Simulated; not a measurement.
## Data sheet: CsCl (DFT)

CsCl (CsCl type, space group No. 221), a = b = c = 4.0687 Å, α = β = γ = 90.00°.

Space group Pm-3m (No. 221), CsCl type; conventional cell a = 4.0687 Å, b = 4.0687 Å, c = 4.0687 Å, α = 90.00°, β = 90.00°, γ = 90.00°.

Method: the unnamed program at the PBEsol level (PAW). The cell and atoms are relaxed at this level. Other levels are named where they apply.

Cell and energy:

Volume per atom: 33.68 Å³
Density: 4.15 g/cm³
Formation energy from the elements (no fitted shifts): -189 kJ/mol-atom

Electronic structure:

Band gap: 5.23 eV (direct)
Valence-band maximum: at Γ
Conduction-band minimum: at Γ
Electron effective mass, band 1 of 2 at the edge: 1.3 along [100], 0.77 along [110], 0.55 along [111] (mₑ)
Electron effective mass, band 2 of 2 at the edge: 0.35 along [100], 0.43 along [110], 0.55 along [111] (mₑ)
Electron effective mass with spin–orbit coupling, band 1 of 2 at the edge: 1.3 along [100], 0.77 along [110], 0.56 along [111] (mₑ)
Electron effective mass with spin–orbit coupling, band 2 of 2 at the edge: 0.35 along [100], 0.43 along [110], 0.54 along [111] (mₑ)
Hole effective mass, band 1 of 3 at the edge: 3.5 along [100], 3.5 along [110], 2.9 along [111] (mₑ)
Hole effective mass, band 2 of 3 at the edge: 3.5 along [100], 2.7 along [110], 2.9 along [111] (mₑ)
Hole effective mass, band 3 of 3 at the edge: 0.54 along [100], 0.57 along [110], 0.58 along [111] (mₑ)
Hole effective mass with spin–orbit coupling, band 1 of 2 at the edge: 3.1 along [100], 3.0 along [110], 3.0 along [111] (mₑ)
Hole effective mass with spin–orbit coupling, band 2 of 2 at the edge: 0.72 along [100], 0.72 along [110], 0.73 along [111] (mₑ)
HSE06 gap on the PBEsol cell: 6.64 eV
Gap with spin–orbit coupling: 5.15 eV

Mechanics:

Bulk modulus (Birch–Murnaghan fit): 18.5 GPa
Pressure derivative B′: 5.3

Measured values beside these (the calculation is for a static lattice, so differences also hold thermal and zero-point effects unless the basis says static lattice):

```tsv
quantity	measured	PBEsol	basis and source
B₀ (GPa)	18.2	18.5	room temperature; as given in arXiv:1605.08080
ΔH_f (eV/atom)	-2.29	-1.96	room temperature; 298 K; as given in McBride, Gordon, Reno, NASA TM-4513 (1993)
```

The cell was relaxed with PBEsol under the symmetry of its start. The references are the lowest solids computed at this level, not always the standard phases (solids in place of the gases). Spin–orbit coupling is left out wherever it is not named.

Potentials: the later of the program's two PAW sets.
